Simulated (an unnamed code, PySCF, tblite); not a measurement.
**How well does each level of theory give the band gap of zinc-blende AlN (metastable phase)?**

Reference value: 5.34 eV (measured, temperature not stated, no zero-point or thermal correction; as tabulated in Deguchi et al. (2016), arXiv:1512.06930).

Task: What do GFN1-xTB, LDA, BLYP, PBE, PBE-D3(BJ), PBEsol-D3(BJ), r²SCAN-D4, r²SCAN+rVV10, HSE06-D3(BJ), r²SCANh, Hartree–Fock, evGW@PBE give, and how far is each from the reference?

Result: 
```
level (code)                  value (eV)  cell (Å³/atom)  difference (eV)
----------------------  ----------------  --------------  ---------------
GFN1-xTB (tblite)                   0.00           12.94            -5.34
LDA (unnamed code)             3.24 (indirect)           10.50            -2.10
BLYP (unnamed code)            3.68 (indirect)           10.50            -1.66
PBE (unnamed code)             3.32 (indirect)           10.50            -2.02
PBE-D3(BJ) (unnamed code)      3.32 (indirect)           10.45            -2.02
PBEsol-D3(BJ) (unnamed code)   3.20 (indirect)           10.31            -2.14
r²SCAN-D4 (unnamed code)       3.95 (indirect)           10.35            -1.39
r²SCAN+rVV10 (unnamed code)    3.90 (indirect)           10.39            -1.44
HSE06-D3(BJ) (unnamed code)    4.58 (indirect)           10.16            -0.76
r²SCANh (unnamed code)         4.63 (indirect)           10.50            -0.71
Hartree–Fock (unnamed code)   12.04 (indirect)           10.50            +6.70
evGW@PBE (PySCF)              5.79 ± 0.3           10.50            +0.45
```

Leaving aside GFN1-xTB (doubt noted below): Once the reference is moved by up to 0.37 eV (a margin picked here for doubts on the reference and the settings, and for temperature and zero-point motion) and values within 0.03 eV count as equal, the nearest can be evGW@PBE (+0.45 eV) or r²SCANh (-0.71 eV). Farthest off among them: Hartree–Fock (+6.70 eV).

Semilocal Kohn–Sham gaps run low as a rule, and all computed gaps are for a static lattice, while measured ones hold electron–phonon shifts unless said otherwise. A gap of zero means that the bands touch or overlap; how far they overlap is not shown.  A ± on a computed value is a rough bar: the spread of its extrapolation, a floor set from checks against published values, or a statistical error. GFN1-xTB: the method was fitted mainly to molecules. Values are at the level's own relaxed cell; LDA at the measured cell; BLYP at the measured cell; PBE at the measured cell; r²SCANh at the measured cell; Hartree–Fock at the measured cell; evGW@PBE at the measured cell. Cutoffs and k meshes differ between the levels. The unnamed code's density-functional and Hartree–Fock values are scalar-relativistic unless marked +SOC, with PAW data made under PBE.

Differences are worked out from the printed values.

The unnamed code is an electronic-structure program.
